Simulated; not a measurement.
According to plane-wave PAW r²SCAN, KNbO3 in the cubic perovskite structure (Pm-3m) relaxes to a = 3.996 Å. K has 12 nearest neighbours from 2.83 Å (cuboctahedral); Nb has 6 nearest neighbours from 2.00 Å (octahedral). Against the elements it lies at -2.74 eV/atom, with no fitted shifts.

The Kohn–Sham gap is 1.95 eV (indirect). The valence maximum lies at R and the conduction minimum at Γ. The screened hybrid HSE06 puts the gap at 2.81 eV. Gap from r²SCAN with spin–orbit coupling: 1.90 eV.

The bulk modulus is 195 GPa. The relaxed-ion elastic constants in GPa are C11 = 424, C12 = 80.9, C44 = 101. The elastic constants imply a Debye temperature near 730 K. Perturbation theory gives ε∞ = 5.74. Born charges are K +1.12, Nb +9.39, O -3.51 e. The phonon dispersion is unstable, down to 221i cm⁻¹. Without the LO–TO term the highest mode at Γ lies at 489 cm^-1. Bader charges are K +0.84, Nb +2.89, O -1.24 e.

Measured, for comparison: a (Å) 4.020 [high temperature; as given in Yubo Zhang, Jianwei Sun, John P. Perdew et al., Physical review. B. (2017), arXiv:1702.04817] against 3.996. The calculation is for a static lattice.

This is a known high-temperature phase of the composition, computed here at zero pressure and temperature. Symmetry was held in the r²SCAN relaxation. The run is not spin-polarised. The references are the lowest solids computed at this level, not always the standard phases (solids in place of the gases). Spin–orbit coupling is left out wherever it is not named.

Potentials: the later of the program's two PAW sets.
